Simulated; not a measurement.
# BH− (doublet): one geometry, many settings

What do other methods and options give for BH− (doublet) at this geometry, and how long do they take?

Method: the settings change from run to run; program: unnamed code, Gaussian basis.

18 further runs of the same task are left out: 8 that didn't finish, 10 set aside as unsound or not needed.

## Step 1: The system

The geometry is a PBE0/def2-TZVPD stationary point (not a proven minimum).

2 atoms, charge -1, spin multiplicity 2.

Atoms are counted from 1 here; the program's logs count them from 0.

Bond lengths: B1–H2 1.263 Å.

## Step 2: MP2 on UHF/STO-3G

The input, in.yaml:

```yaml
crystal:
  periodic: [false, false, false]
  atoms:
    - {symbol: B, position_ang: [0.000000, 0.000000, 0.000000]}
    - {symbol: H, position_ang: [0.000000, 0.000000, 1.262771]}
basis:
  gaussian: {orbitals: STO-3G}
total_charge: -1
magnetization: {spin_polarized: true, initial_magnetization: 1}
correlation: {method: mp2, electrons: outside_noble_gas}
```

Started as:

```
$ dft run in.yaml --threads 1 --pin off --events-out ev --progress --plain --max-ram 2393MiB
```

Log:

```text
Functional definition: HF
  name "HF"
  cite "Fock, Z. Phys. 61, 126 (1930) doi:10.1007/BF01340294"
  parent pbe
  exchange = exact_x
  correlation = 0
72 factors; integrals over basis functions are off by at most 9.0e-7 eV
mean field evaluation 1: about -666.4904 eV, gradient 3.7e0 eV
mean field evaluation 2: about -666.4997 eV, gradient 3.7e0 eV
mean field evaluation 4: about -666.6525 eV, gradient 2.6e-1 eV
mean field evaluation 8: about -666.6536 eV, gradient 8.3e-8 eV
mean field evaluation 16: about -666.7592 eV, gradient 1.1e-5 eV
mean field evaluation 32: about -666.6536 eV, gradient 6.6e-3 eV
mean field -666.75917278 eV, -24.5029476542 hartree, gradient 9.8e-7 eV, S^2 1.084405; 5 other end points of the search recorded, 0 dependent functions left out
1 core orbitals not correlated: weight in the atoms' cores, before any rotation towards them, 1.000 or more for the frozen orbitals, at most 0.000 for the correlated occupied ones
reference -666.75917278 eV, -24.5029476542 hartree; 3, 2 occupied and 2, 3 virtual orbitals, 72 factors
second order -0.41044165 eV of doubles, -0.00000000 eV of singles
Total energy: -667.16961444 eV, -24.5180311067 hartree
```

Run time: 0.06 s. Hardware: 1 thread of Arm Neoverse V2, shared host.

From the report: ⟨S²⟩ of the determinant 1.084 (pure doublet: 0.75).

## Step 3: CISDT/aug-cc-pVDZ

The input, in.yaml:

```yaml
crystal:
  periodic: [false, false, false]
  atoms:
    - {symbol: B, position_ang: [0.000000, 0.000000, 0.000000]}
    - {symbol: H, position_ang: [0.000000, 0.000000, 1.262771]}
basis:
  gaussian: {orbitals: aug-cc-pVDZ}
total_charge: -1
magnetization: {spin_polarized: false, initial_magnetization: 1}
hamiltonian: {pseudopotentials: {relativity: scalar}}
correlation: {active_space: {ras: {orbitals: [2, 1, 28], electrons: 5, max_holes: 3, max_particles: 3}, fixed_orbitals: true}}
output: {forces: true}
```

Launched as before.

Log, cut to the lines that bear on the results:

```text
Functional definition: HF
  name "HF"
  cite "Fock, Z. Phys. 61, 126 (1930) doi:10.1007/BF01340294"
  parent pbe
[...]
315 factors; integrals over basis functions are off by at most 4.2e-4 eV
[...]
mean field -683.42796556 eV, -25.1155144902 hartree, gradient 2.7e-6 eV, S^2 0.750000; 14 other end points of the search recorded, 0 dependent functions left out
reference -683.42796556 eV, -25.1155144902 hartree; 4, 3 occupied and 28, 29 virtual orbitals, 315 factors
state -686.30036580 eV, -25.2210732519 hartree
[...]
Total energy: -686.30036580 eV, -25.2210732519 hartree
Relativity: scalar
Atom 0 at     0.000000     0.000000     0.000000 Å, force     0.000000     0.000000    -0.180767 eV/Å
Atom 1 at     0.000000     0.000000     1.262771 Å, force    -0.000000    -0.000000     0.180767 eV/Å
Dipole moment:     0.000000     0.000000     0.473776 e Å
```

Run time: 2 s. Hardware: 1 thread of Arm Neoverse V2, shared host.

From the report: 35,967 determinants.

## Step 4: CASCI(3,5)/def2-SVPD

The input, in.yaml:

```yaml
crystal:
  periodic: [false, false, false]
  atoms:
    - {symbol: B, position_ang: [0.000000, 0.000000, 0.000000]}
    - {symbol: H, position_ang: [0.000000, 0.000000, 1.262771]}
basis:
  gaussian: {orbitals: def2-SVPD}
total_charge: -1
magnetization: {spin_polarized: false, initial_magnetization: 1}
correlation: {active_space: {window: {electrons: 3, orbitals: 5}, fixed_orbitals: true}}
```

Same command.

Log:

```text
Functional definition: HF
  name "HF"
  cite "Fock, Z. Phys. 61, 126 (1930) doi:10.1007/BF01340294"
  parent pbe
  exchange = exact_x
  correlation = 0
282 factors; integrals over basis functions are off by at most 4.9e-4 eV
mean field evaluation 1: about -678.8985 eV, gradient 1.5e1 eV
mean field evaluation 2: about -678.8973 eV, gradient 1.6e1 eV
mean field evaluation 4: about -680.5433 eV, gradient 1.1e0 eV
mean field evaluation 8: about -680.5568 eV, gradient 5.5e-4 eV
mean field evaluation 16: about -680.5568 eV, gradient 4.9e-6 eV
mean field evaluation 32: about -681.9842 eV, gradient 5.0e0 eV
mean field evaluation 64: about -682.2157 eV, gradient 6.1e-1 eV
mean field -682.24085912 eV, -25.0718891333 hartree, gradient 7.4e-7 eV, S^2 0.750000; 8 other end points of the search recorded, 0 dependent functions left out
reference -682.24085912 eV, -25.0718891333 hartree; 4, 3 occupied and 24, 25 virtual orbitals, 282 factors
state -682.40352388 eV, -25.0778669529 hartree
Total energy: -682.40352388 eV, -25.0778669529 hartree
```

It took 0.15 s on 1 thread of Arm Neoverse V2, shared host.

From the report: 13 determinants; active occupations 1.96, 1.00, 0.03, 0.01, 0.00.

## Step 5: CCSDT(Q) on ROHF/6-31G

The input, in.yaml:

```yaml
crystal:
  periodic: [false, false, false]
  atoms:
    - {symbol: B, position_ang: [0.000000, 0.000000, 0.000000]}
    - {symbol: H, position_ang: [0.000000, 0.000000, 1.262771]}
basis:
  gaussian: {orbitals: 6-31G}
total_charge: -1
magnetization: {spin_polarized: false, initial_magnetization: 1}
correlation: {method: ccsdt_q, electrons: all}
scf: {omitted_lower_state_checks: [cluster_reference]}
```

Same command.

Log, cut to the lines that bear on the results:

```text
Functional definition: HF
  name "HF"
  cite "Fock, Z. Phys. 61, 126 (1930) doi:10.1007/BF01340294"
  parent pbe
[...]
237 factors; integrals over basis functions are off by at most 1.2e-7 eV
[...]
mean field -681.67774709 eV, -25.0511951478 hartree, gradient 2.5e-6 eV, S^2 0.750000; 2 other end points of the search recorded, 0 dependent functions left out
reference -681.67774709 eV, -25.0511951478 hartree; 4, 3 occupied and 7, 8 virtual orbitals, 237 factors
second order -1.04709090 eV of doubles, -0.01527620 eV of singles
cycle   1  -1.35587507 eV  change   -2.9e-1 eV  update   5.6e-2
[...]
cycle  12  -1.57844396 eV  change   -6.3e-7 eV  update   8.4e-7
perturbative correction -0.00066176 eV, -0.0000243193 hartree
Total energy: -683.25685281 eV, -25.1092262125 hartree
Checks for a lower state left out: cluster_reference
```

Wall time 1.2 s (1 thread of Arm Neoverse V2, shared host).

From the report: correlation -1.5791 eV; T1 0.011; largest double amplitude 0.14.

## Step 6: CASCI(5,4)/STO-3G

The input, in.yaml:

```yaml
crystal:
  periodic: [false, false, false]
  atoms:
    - {symbol: B, position_ang: [0.000000, 0.000000, 0.000000]}
    - {symbol: H, position_ang: [0.000000, 0.000000, 1.262771]}
basis:
  gaussian: {orbitals: STO-3G}
total_charge: -1
magnetization: {spin_polarized: false, initial_magnetization: 1}
correlation: {active_space: {window: {electrons: 5, orbitals: 4}, fixed_orbitals: true}}
scf: {lower_state_search: off}
output: {forces: true}
```

Launched as before.

Log, cut to the lines that bear on the results:

```text
Functional definition: HF
  name "HF"
  cite "Fock, Z. Phys. 61, 126 (1930) doi:10.1007/BF01340294"
  parent pbe
[...]
72 factors; integrals over basis functions are off by at most 9.0e-7 eV
[...]
mean field -666.62346931 eV, -24.4979606435 hartree, gradient 9.9e-6 eV, S^2 0.750000; 0 other end points of the search recorded, 0 dependent functions left out
reference -666.62346931 eV, -24.4979606435 hartree; 4, 3 occupied and 2, 3 virtual orbitals, 72 factors
state -667.17242780 eV, -24.5181344959 hartree
[...]
Total energy: -667.17242780 eV, -24.5181344959 hartree
Atom 0 at     0.000000     0.000000     0.000000 Å, force    -0.000000     0.000000    -0.071178 eV/Å
Atom 1 at     0.000000     0.000000     1.262771 Å, force     0.000000    -0.000000     0.071178 eV/Å
Dipole moment:    -0.000000    -0.000000     0.146725 e Å
Checks for a lower state left out: starts, cluster_reference, orbital_swaps, neighbouring_geometries, increment
```

Wall time 0.06 s (1 thread of Arm Neoverse V2, shared host).

From the report: 6 determinants; active occupations 2.00, 1.92, 1.00, 0.08.

## Step 7: CASSCF(1,4)/def2-TZVP

The input, in.yaml:

```yaml
crystal:
  periodic: [false, false, false]
  atoms:
    - {symbol: B, position_ang: [0.000000, 0.000000, 0.000000]}
    - {symbol: H, position_ang: [0.000000, 0.000000, 1.262771]}
basis:
  gaussian: {orbitals: def2-TZVP}
total_charge: -1
magnetization: {spin_polarized: false, initial_magnetization: 1}
correlation: {active_space: {window: {electrons: 1, orbitals: 4}}}
accuracy: high
```

Launched as before.

Log:

```text
Functional definition: HF
  name "HF"
  cite "Fock, Z. Phys. 61, 126 (1930) doi:10.1007/BF01340294"
  parent pbe
  exchange = exact_x
  correlation = 0
483 factors; integrals over basis functions are off by at most 3.3e-9 eV
mean field evaluation 1: about -681.9145 eV, gradient 1.2e1 eV
mean field evaluation 2: about -681.9167 eV, gradient 1.2e1 eV
mean field evaluation 4: about -683.1376 eV, gradient 1.6e0 eV
mean field evaluation 8: about -683.1733 eV, gradient 7.3e-2 eV
mean field evaluation 16: about -683.1734 eV, gradient 2.7e-8 eV
mean field -683.17342566 eV, -25.1061603215 hartree, gradient 2.7e-8 eV, S^2 0.750000; 2 other end points of the search recorded, 0 dependent functions left out
reference -683.17342566 eV, -25.1061603215 hartree; 4, 3 occupied and 33, 34 virtual orbitals, 483 factors
state -683.17342566 eV, -25.1061603215 hartree
Total energy: -683.17342566 eV, -25.1061603215 hartree
```

It took 0.27 s on 1 thread of Arm Neoverse V2, shared host.

From the report: 4 determinants; active occupations 1.00, 0.00, 0.00, 0.00. With so small a space the active step adds no correlation: the energy is the mean field's.

## Step 8: CCSD on UHF/6-31++G**

The input, in.yaml:

```yaml
crystal:
  periodic: [false, false, false]
  atoms:
    - {symbol: B, position_ang: [0.000000, 0.000000, 0.000000]}
    - {symbol: H, position_ang: [0.000000, 0.000000, 1.262771]}
basis:
  gaussian: {orbitals: "6-31++G**"}
total_charge: -1
magnetization: {spin_polarized: true, initial_magnetization: 1}
correlation: {method: ccsd, electrons: all}
accuracy: high
```

Same command.

Log, cut to the lines that bear on the results:

```text
Functional definition: HF
  name "HF"
  cite "Fock, Z. Phys. 61, 126 (1930) doi:10.1007/BF01340294"
  parent pbe
[...]
416 factors; integrals over basis functions are off by at most 2.8e-9 eV
[...]
mean field -683.23304723 eV, -25.1083513735 hartree, gradient 2.1e-8 eV, S^2 1.046354; 28 other end points of the search recorded, 0 dependent functions left out
determinant -683.23304723 eV, -25.1083513735 hartree, with singles and doubles -685.75020228 eV, -25.2008551155 hartree
determinant -681.99466146 eV, -25.0628415362 hartree, with singles and doubles -684.40984854 eV, -25.1515980240 hartree
determinant -681.74280086 eV, -25.0535858298 hartree, with singles and doubles -684.10741495 eV, -25.1404837949 hartree
determinant -681.67655461 eV, -25.0511513251 hartree, with singles and doubles -684.18747724 eV, -25.1434260298 hartree
[...]
determinant -680.07064184 eV, -24.9921351191 hartree, with singles and doubles -682.23162377 eV, -25.0715497405 hartree
determinant -680.04208269 eV, -24.9910855897 hartree, with singles and doubles -682.83242577 eV, -25.0936288067 hartree
determinant -679.95294372 eV, -24.9878097932 hartree, with singles and doubles -682.94188841 eV, -25.0976514846 hartree
determinant -683.18538198 eV, -25.1065997083 hartree, with singles and doubles -685.79147624 eV, -25.2023719057 hartree
determinant -683.23304723 eV, -25.1083513735 hartree, with singles and doubles -685.78549430 eV, -25.2021520736 hartree
determinant -683.18538198 eV, -25.1065997083 hartree, with singles and doubles -685.79165487 eV, -25.2023784702 hartree
reference -683.18538198 eV, -25.1065997083 hartree; 4, 3 occupied and 21, 22 virtual orbitals, 416 factors
second order -2.03743822 eV of doubles, -0.00000000 eV of singles
cycle   1  -2.60626777 eV  change    5.1e-6 eV  update   5.0e-6
[...]
cycle  18  -2.60626179 eV  change  -2.0e-10 eV  update  4.2e-10
Total energy: -685.79164377 eV, -25.2023780623 hartree
```

It took 1.8 s on 1 thread of Arm Neoverse V2, shared host.

From the report: ⟨S²⟩ of the determinant 0.755 (pure doublet: 0.75); correlation -2.6063 eV; T1 0.013; largest double amplitude 0.08.

## Step 9: HF/aug-cc-pVDZ

The input, in.yaml:

```yaml
crystal:
  periodic: [false, false, false]
  atoms:
    - {symbol: B, position_ang: [0.000000, 0.000000, 0.000000]}
    - {symbol: H, position_ang: [0.000000, 0.000000, 1.262771]}
basis:
  gaussian: {orbitals: aug-cc-pVDZ, fitting: {mean_field: def2-universal-jkfit}}
total_charge: -1
magnetization: {spin_polarized: false, initial_magnetization: 1}
hamiltonian: {xc: hf}
accuracy: high
output: {orbitals: {seedname: orbitals}}
```

Launched as before.

Log:

```text
Functional definition: HF
  name "HF"
  cite "Fock, Z. Phys. 61, 126 (1930) doi:10.1007/BF01340294"
  parent pbe
  exchange = exact_x
  correlation = 0
93 factors; integrals over basis functions are off by at most 3.6e-1 eV
mean field evaluation 1: about -681.0042 eV, gradient 1.5e1 eV
mean field evaluation 2: about -682.9602 eV, gradient 6.6e0 eV
mean field evaluation 4: about -683.2362 eV, gradient 6.7e-1 eV
mean field evaluation 8: about -683.2534 eV, gradient 8.0e-7 eV
mean field evaluation 16: about -682.3294 eV, gradient 4.2e0 eV
mean field evaluation 32: about -682.6151 eV, gradient 1.4e0 eV
mean field evaluation 64: about -681.3299 eV, gradient 9.7e0 eV
mean field evaluation 96: about -683.1280 eV, gradient 2.9e0 eV
mean field evaluation 128: about -683.2478 eV, gradient 3.5e-1 eV
mean field -683.25338487 eV, -25.1090987681 hartree, gradient 5.2e-9 eV, S^2 0.750000; 2 other end points of the search recorded, 0 dependent functions left out
reference -683.25338487 eV, -25.1090987681 hartree; 4, 3 occupied and 28, 29 virtual orbitals, 93 factors
Total energy: -683.25338487 eV, -25.1090987681 hartree
```

It took 0.12 s on 1 thread of Arm Neoverse V2, shared host.

## Step 10: CCSDT(Q) on UHF/aug-cc-pVDZ

The input, in.yaml:

```yaml
crystal:
  periodic: [false, false, false]
  atoms:
    - {symbol: B, position_ang: [0.000000, 0.000000, 0.000000]}
    - {symbol: H, position_ang: [0.000000, 0.000000, 1.262771]}
basis:
  gaussian: {orbitals: aug-cc-pVDZ}
total_charge: -1
magnetization: {spin_polarized: true, initial_magnetization: 1}
correlation: {method: ccsdt_q, electrons: all}
scf: {lower_state_search: off}
```

Same command.

Log, cut to the lines that bear on the results:

```text
Functional definition: HF
  name "HF"
  cite "Fock, Z. Phys. 61, 126 (1930) doi:10.1007/BF01340294"
  parent pbe
[...]
503 factors; integrals over basis functions are off by at most 2.1e-7 eV
[...]
mean field -683.31656960 eV, -25.1114207643 hartree, gradient 2.4e-6 eV, S^2 0.761139; 0 other end points of the search recorded, 0 dependent functions left out
reference -683.31656960 eV, -25.1114207643 hartree; 4, 3 occupied and 28, 29 virtual orbitals, 503 factors
second order -2.15578116 eV of doubles, -0.00000000 eV of singles
cycle   1  -2.60297388 eV  change   -4.5e-1 eV  update   7.0e-2
[...]
cycle  20  -2.94411648 eV  change   -5.1e-7 eV  update   5.4e-7
perturbative correction -0.00377121 eV, -0.0001385895 hartree
Total energy: -686.26445730 eV, -25.2197536389 hartree
Checks for a lower state left out: stability, starts, cluster_reference, orbital_swaps, neighbouring_geometries, increment
```

Wall time 3.7 s (1 thread of Arm Neoverse V2, shared host).

From the report: ⟨S²⟩ of the determinant 0.761 (pure doublet: 0.75); correlation -2.9479 eV; T1 0.015; largest double amplitude 0.10.

## Step 11: All runs side by side

Where basis and cores are those of an earlier FCI/aug-cc-pVDZ run (-686.2288 eV), and the state is the same kind, the miss against it is given.

```csv
level,correlated,functions,energy (eV),from FCI (meV),time
MP2 on UHF/STO-3G,outside noble gas,6,-667.1696,,0.06 s
CISDT/aug-cc-pVDZ (relativity set),outside noble gas,32,-686.3004,,2 s
"CASCI(3,5)/def2-SVPD",,28,-682.4035,,0.15 s
CCSDT(Q) on ROHF/6-31G,all,11,-683.2569,,1.2 s
"CASCI(5,4)/STO-3G",,6,-667.1724,,0.06 s
"CASSCF(1,4)/def2-TZVP",,37,-683.1734,,0.27 s
CCSD on UHF/6-31++G**,all,25,-685.7916,,1.8 s
HF/aug-cc-pVDZ,,32,-683.2534,2975.4,0.12 s
CCSDT(Q) on UHF/aug-cc-pVDZ,all,32,-686.2645,,3.7 s
```

## Step 12: Results

```
quantity                               value
    runs                                   9
quickest           MP2 on UHF/STO-3G, 0.06 s
 slowest  CCSDT(Q) on UHF/aug-cc-pVDZ, 3.7 s
```

What this shows: Total energies in different bases, with other cores or another treatment of relativity can't be set against each other. CCSDT(Q) on UHF/aug-cc-pVDZ took 62 times as long as MP2 on UHF/STO-3G; the jobs differ in more than the method. Hartree-Fock, CASSCF and CASCI lack dynamic correlation by design.
